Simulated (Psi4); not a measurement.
**BLYP/aug-cc-pVDZ run of C2H5F (SMILES CCF)**

What is the energy change on altering one bond length of C2H5F at BLYP/aug-cc-pVDZ? 

The results are computed with Psi4 1.11.

1 further run of the same task is left out (set aside as unsound or not needed).

**The experiment to reproduce.**

NIST CCCBDB quotes, for the gas: dipole moment 1.96 D.

The runs below are set against these values where they give the same quantity.

### 1 Starting point

C2H5F: 8 atoms, total charge 0, spin state singlet. As SMILES, `CCF`. The coordinates come from a PBE0-D4/def2-TZVP relaxation.

Bond lengths: C1–C2 1.504 Å, C2–F3 1.386 Å, C1–H4 1.093 Å, C1–H5 1.092 Å, C1–H6 1.091 Å, C2–H7 1.094 Å, C2–H8 1.094 Å. Some angles: C1–C2–F3 110.1°, C1–C2–H7 111.6°, C1–C2–H8 111.6°, F3–C2–H7 107.4°, F3–C2–H8 107.4°, C2–C1–H4 109.9°, C2–C1–H5 110.8°, C2–C1–H6 110.8°, H7–C2–H8 108.6°, H4–C1–H5 108.4°.

### 2 Energy and forces at BLYP/aug-cc-pVDZ

c2h5f.py reads:

```python
import psi4

psi4.set_memory('1600 MB')
psi4.set_num_threads(1)
psi4.set_output_file('output.dat', False)

mol = psi4.geometry("""
C     -0.431700     0.566900    -0.264600
C      0.378400    -0.599100     0.230500
F      1.663300    -0.186400     0.546500
H     -1.443900     0.237400    -0.512600
H      0.018600     0.998500    -1.160400
H     -0.500300     1.343000     0.499800
H      0.464000    -1.381500    -0.529800
H     -0.056300    -1.036000     1.134800
symmetry c1
""")

options = {'basis': 'aug-cc-pVDZ', 'puream': True, 'e_convergence': 1e-09, 'd_convergence': 1e-08, 'scf_type': 'pk', 'dft_radial_points': 99, 'dft_spherical_points': 590}
psi4.set_options(options)

e, wfn = psi4.gradient("blyp", molecule=mol, return_wfn=True)
psi4.oeprop(wfn, "MAYER_INDICES", "LOWDIN_CHARGES", "QUADRUPOLE")
print('gradient / Eh bohr^-1')
print(e.np.round(6))
print(f'energy = {wfn.energy():.10f} Eh')
```

Run with:

```
python c2h5f.py
```

output.dat:

```text
[...]
  Running in c1 symmetry.
[...]
  Nuclear repulsion =   79.415969119109718
[...]
  Multiplicity = 1
[...]
  Nalpha       = 13
  Nbeta        = 13
[...]
    Number of basis functions: 114
[...]
   @RKS iter   1:  -178.56141133367495   -8.97776e-02   8.14343e-03 DIIS/ADIIS
[...]
   @RKS iter  11:  -179.01932123487077   -1.41540e-11   5.80312e-09 DIIS
[...]
    Orbital Energies [Eh]
    ---------------------
    Doubly Occupied:
       1A    -24.296390     2A     -9.995640     3A     -9.924328
       4A     -1.086782     5A     -0.691468     6A     -0.564851
       7A     -0.443605     8A     -0.439997     9A     -0.397603
      10A     -0.348310    11A     -0.345766    12A     -0.287663
      13A     -0.281399
[...]
  @RKS Final Energy:  -179.01932123487077
   => Energetics <=
    Nuclear Repulsion Energy =             79.4159691191097181
    One-Electron Energy =                -402.0594913634232626
    Two-Electron Energy =                 166.7334306059111100
    DFT Exchange-Correlation Energy =     -23.1092295964683387
    Empirical Dispersion Energy =           0.0000000000000000
    VV10 Nonlocal Energy =                  0.0000000000000000
    Total Energy =                       -179.0193212348707732
[...]
  -Total Gradient:
     Atom            X                  Y                   Z
    ------   -----------------  -----------------  -----------------
       1        0.001948600788    -0.003061695654     0.001299036231
       2        0.016040028430     0.007520633290     0.003415761046
       3       -0.026438160163    -0.007577892330    -0.006686343548
       4        0.008367571854     0.002606270976     0.002074126231
       5       -0.003361557825    -0.003691733345     0.007496098323
       6        0.000901838644    -0.006550926753    -0.006181283374
       7       -0.000905149816     0.006836607229     0.006280347905
       8        0.003459317519     0.003934398466    -0.007697082734
[...]
 Multipole Moments:
 ------------------------------------------------------------------------------------
     Multipole            Electronic (a.u.)      Nuclear  (a.u.)        Total (a.u.)
 ------------------------------------------------------------------------------------
 L = 1.  Multiply by 2.5417464519 to convert [e a0] to [Debye]
 Dipole X            :          4.5945667           -5.2858605           -0.6912937
 Dipole Y            :         -0.7564622            0.6205919           -0.1358702
 Dipole Z            :          1.5930221           -1.7809000           -0.1878779
 Magnitude           :                                                    0.7291405
 L = 2.  Multiply by 1.3450342976 to convert [e a0^2] to [Debye ang]
 Quadrupole XX       :        -97.8474424           82.4866906          -15.3607518
 Quadrupole XY       :         22.8755162          -22.7465654            0.1289509
[...]
```

On the terminal:

```text
gradient / Eh bohr^-1
[[ 0.001949 -0.003062  0.001299]
 [ 0.01604   0.007521  0.003416]
 [-0.026438 -0.007578 -0.006686]
 [ 0.008368  0.002606  0.002074]
 [-0.003362 -0.003692  0.007496]
 [ 0.000902 -0.006551 -0.006181]
 [-0.000905  0.006837  0.00628 ]
 [ 0.003459  0.003934 -0.007697]]
energy = -179.0193212349 Eh
```

Run time: 48 s. Hardware: 1 thread of AMD EPYC 7R43 (Zen 3), shared host; peak memory 0.69 GiB.

### 3 The distorted shape: the energy at BLYP/aug-cc-pVDZ

job.dat reads:

```
memory 1600 mb

molecule m {
  0 1
  C
  C 1 R2
  F 2 R3 1 A3
  H 1 R4 2 A4 3 D4
  H 1 R5 4 A5 2 D5
  H 1 R6 4 A6 2 D6
  H 2 R7 3 A7 1 D7
  H 2 R8 7 A8 3 D8

  R2 = 1.503643
  R3 = 1.386054
  A3 = 110.09735
  R4 = 1.092988
  A4 = 109.86921
  D4 = -179.99878
  R5 = 1.6373
  A5 = 108.36247
  D5 = 121.14449
  R6 = 1.091487
  A6 = 108.36434
  D6 = -121.15127
  R7 = 1.094319
  A7 = 107.38351
  D7 = 121.66408
  R8 = 1.094351
  A8 = 108.64763
  D8 = -115.84888
  symmetry c1
}

set basis aug-cc-pVDZ
set puream true
set e_convergence 1e-09
set d_convergence 1e-08
set scf_type pk
set dft_radial_points 99
set dft_spherical_points 590

energy_value, wavefunction = energy("blyp", return_wfn=True)
oeprop(wavefunction, "QUADRUPOLE", "MULLIKEN_CHARGES", "WIBERG_LOWDIN_INDICES")
print_variables()
```

Run with:

```
psi4 -i job.dat -o job.out -n 1
```

job.out:

```text
[...]
  Running in c1 symmetry.
[...]
  Nuclear repulsion =   77.849462459794182
[...]
  Multiplicity = 1
[...]
  Nalpha       = 13
  Nbeta        = 13
[...]
    Number of basis functions: 114
[...]
   @RKS iter   1:  -178.40721838931279   -4.15255e-02   8.51713e-03 ADIIS/DIIS
[...]
   @RKS iter  12:  -178.95302787320631   -1.33582e-12   4.19219e-09 DIIS
[...]
    Orbital Energies [Eh]
    ---------------------
    Doubly Occupied:
       1A    -24.299653     2A    -10.004076     3A     -9.964011
       4A     -1.090082     5A     -0.690654     6A     -0.559246
       7A     -0.448100     8A     -0.439426     9A     -0.401331
      10A     -0.354811    11A     -0.306276    12A     -0.292674
      13A     -0.272061
[...]
  @RKS Final Energy:  -178.95302787320631
   => Energetics <=
    Nuclear Repulsion Energy =             77.8494624597941822
    One-Electron Energy =                -398.8458946587751939
    Two-Electron Energy =                 165.0221672936544337
    DFT Exchange-Correlation Energy =     -22.9787629678797707
    Empirical Dispersion Energy =           0.0000000000000000
    VV10 Nonlocal Energy =                  0.0000000000000000
    Total Energy =                       -178.9530278732063096
[...]
 Multipole Moments:
 ------------------------------------------------------------------------------------
     Multipole            Electronic (a.u.)      Nuclear  (a.u.)        Total (a.u.)
 ------------------------------------------------------------------------------------
 L = 1.  Multiply by 2.5417464519 to convert [e a0] to [Debye]
 Dipole X            :          0.5564039           -0.3807398            0.1756641
 Dipole Y            :         -3.0580427            3.8036834            0.7456407
 Dipole Z            :          3.8886232           -4.0816354           -0.1930122
 Magnitude           :                                                    0.7899947
 L = 2.  Multiply by 1.3450342976 to convert [e a0^2] to [Debye ang]
 Quadrupole XX       :        -28.9578419           14.7457690          -14.2120729
 Quadrupole XY       :         -1.1329967            1.2776317            0.1446350
[...]
  Mulliken Charges: (a.u.)
   Center  Symbol    Alpha    Beta     Spin     Total
       1     C     2.77988  2.77988  0.00000  0.44023
       2     C     2.35050  2.35050  0.00000  1.29899
       3     F     4.69497  4.69497  0.00000 -0.38994
       4     H     0.65477  0.65477  0.00000 -0.30955
       5     H     0.41581  0.41581  0.00000  0.16838
       6     H     0.66600  0.66600  0.00000 -0.33200
       7     H     0.71526  0.71526  0.00000 -0.43053
       8     H     0.72279  0.72279  0.00000 -0.44558
   Total alpha = 13.00000, Total beta = 13.00000, Total charge =  0.00000
[...]
```

It took 36 s on 1 thread of AMD EPYC 7R43 (Zen 3), shared host; peak memory 0.67 GiB.

### 4 What came out

Level: BLYP/aug-cc-pVDZ.

| quantity | value |
| --- | --- |
| first shape: total energy | -179.01932 Eh |
| first shape: dipole moment | 1.85 D |
| first shape: HOMO energy | -7.66 eV |
| first shape: LUMO energy | -0.54 eV |
| first shape: HOMO–LUMO gap | 7.12 eV |
| first shape: largest force on an atom | 1.455 eV/Å |
| distorted shape: total energy | -178.95303 Eh |
| distorted shape: dipole moment | 2.01 D |
| distorted shape: HOMO energy | -7.40 eV |
| distorted shape: LUMO energy | -1.51 eV |
| distorted shape: HOMO–LUMO gap | 5.89 eV |
| energy change with the C1–H5 bond stretched from 1.092 to 1.637 Å | 1.804 eV |

**Reading.** With the C1–H5 bond stretched from 1.092 to 1.637 Å the energy rises by 1.80 eV (42 kcal/mol). The first shape isn't relaxed at this level, so the change isn't measured from a minimum. The largest force (first shape) is 1.46 eV/Å: the shape isn't a stationary point for this species at this level. Experiment gives 1.96 D for the dipole moment (NIST CCCBDB), so the computed value is 0.11 D (5 %) too low.
